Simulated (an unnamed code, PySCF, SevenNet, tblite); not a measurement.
# Equilibrium lattice constant a of diamond: levels of theory against measurement

Reference value: 3.553 Å (measured, static lattice: zero-point anharmonic expansion removed, our sources range from 3.543 to 3.555; as tabulated in Mejia-Rodriguez and Trickey (2018), arXiv:1807.09216).

| level (code) | value (Å) | error (%) |
|---|---|---|
| GFN2-xTB (tblite) | 3.539 | -0.39 |
| SevenNet-l3i5 | 3.571 | +0.51 |
| PBE (PySCF) | 3.572 ± 0.02 | +0.53 |
| PBE0 (PySCF) | 3.549 ± 0.02 | -0.11 |
| Hartree–Fock (unnamed code) | 3.549 ± 0.0002 | -0.11 |
| MP2 (PySCF) | 3.537 ± 0.02 | -0.45 |
| CCSD (PySCF) | 3.542 ± 0.02 | -0.31 |
| CCSD(T) (PySCF) | 3.552 ± 0.02 | -0.03 |

Once the reference is moved by up to 0.28 % (a margin picked here for doubts on the reference and the settings) and values within 0.10 % count as equal, the nearest can be CCSD(T) (-0.03 %), PBE0 (-0.11 %), Hartree–Fock (-0.11 %), CCSD (-0.31 %), GFN2-xTB (-0.39 %), SevenNet-l3i5 (+0.51 %) or PBE (+0.53 %). Within 1 %: GFN2-xTB, SevenNet-l3i5, PBE, PBE0, Hartree–Fock, MP2, CCSD, CCSD(T).

A ± on a computed value is a rough bar: the spread of its extrapolation, a floor set from checks against published values, or a statistical error. GFN2-xTB: the method was fitted mainly to molecules. GFN2-xTB: the run uses a supercell at the zone centre in place of a k mesh.

Machine-learned potentials (SevenNet-l3i5) are trained on DFT data: a solid inside that data is no test of them.

Differences are worked out from the printed values.

The unnamed code is a first-principles code.
